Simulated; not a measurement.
With DFT-r²SCAN with PAW potentials, NbAu2 in the hexagonal phase (P6/mmm; Nb on 1a, Au on 2d) relaxes to a = 4.664 Å, c = 2.739 Å. Its formation energy from the elements is -0.17 eV/atom, with no fitted shifts.

Electronic character: metallic (no gap).

Measured, for comparison: ΔH_f (eV/atom) -0.14 [room temperature; 298 K; as given in Amanda Wang, Ryan Kingsbury, Matthew McDermott et al., Scientific Reports (2021), doi:10.1038/s41598-021-94550-5] against -0.17. The calculation is for a static lattice.

The workflow started from a Materials Project entry (that database holds measured and hypothetical structures alike); the Crystallography Open Database files this formula in space group No. 191, but the cells were not matched. Whether it is the stable phase at ambient conditions was not checked. Symmetry was held in the r²SCAN relaxation; whether a distortion lowers the energy is not shown. The run is not spin-polarised. Axis ratios of metals converge slowly with the k-mesh, so a and c are less sure than the volume. The references are the lowest solids computed at this level, not always the standard phases. Scalar-relativistic: spin–orbit coupling is off unless named, which matters more the heavier the elements.

Potentials: the later of the program's two PAW sets.
